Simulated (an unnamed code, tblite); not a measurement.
Ladder of methods for the band gap of cubic perovskite KTaO3

Reference value: 3.64 eV (measured, temperature not stated, not corrected to a static lattice, indirect; as tabulated in Himmetoglu and Janotti (2016), arXiv:1601.06205).

```csv
level (code),value (eV),cell (Å³/atom),difference (eV)
IPEA1-xTB (tblite),1.17,11.82,-2.47
LDA+SOC (unnamed code),1.93 (indirect),12.69,-1.71
PBE+SOC (unnamed code),2.08 (indirect),12.69,-1.56
PBEsol+SOC (unnamed code),1.99 (indirect),12.69,-1.65
r²SCAN+SOC (unnamed code),2.48 (indirect),12.69,-1.16
HSE06+SOC (unnamed code),3.45 (indirect),12.69,-0.19
```

Leaving aside IPEA1-xTB (doubt noted below): Of the ranked levels HSE06+SOC (-0.19 eV) comes nearest. Among them LDA+SOC (-1.71 eV) misses by most. Of the ranked levels only HSE06+SOC lands within 0.5 eV.

Semilocal Kohn–Sham gaps run low as a rule, and all computed gaps are for a static lattice, while measured ones hold electron–phonon shifts unless said otherwise. Levels without +SOC have no spin–orbit coupling; where heavier elements are present it shifts gaps, mostly down, and can invert bands.  IPEA1-xTB: the gap is read on the k mesh or supercell of the run alone and can be too large. IPEA1-xTB: this parameter set was refitted to ionisation energies, not structures. Values are at the measured cell; IPEA1-xTB at the level's own equilibrium cell. Cutoffs and k meshes differ between the levels. The unnamed code's density-functional and Hartree–Fock values are scalar-relativistic unless marked +SOC, with PAW data made under PBE.

Differences are worked out from the printed values.

The unnamed code is an electronic-structure program.
